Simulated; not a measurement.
Chalcopyrite AgGaS₂ was calculated with PBE (plane waves, PAW).

Run with plane-wave cutoff 520 eV, 8×8×8 k mesh, Fermi–Dirac smearing 0.01 eV, no spin polarisation, scalar-relativistic PAW data made under PBE.

The cell is scaled about its equilibrium volume:

Shape and atoms are relaxed at each volume.

```tsv
V (Å³/atom)	P (GPa)	direct gap at Γ (eV)	c (Å)	a (Å)
21.250	2.72	1.039	10.442	5.706
21.693	1.28	0.976	10.535	5.740
22.135	0.00	0.916	10.622	5.774
22.578	-1.14	0.861	10.709	5.808
23.021	-2.16	0.809	10.790	5.843
```

A straight line through the gaps at Γ against ln V gives a volume deformation potential dE_g(Γ)/d ln V of -2.9 eV: the gap at Γ widens under compression.

Measured, for comparison: band gap 2.73 eV (temperature not stated, not corrected to a static lattice, direct or pseudo-direct at Γ; as tabulated in Ghosh et al. (2024), arXiv:2401.16805).

Spin–orbit coupling is not included.

The program is an electronic-structure code.
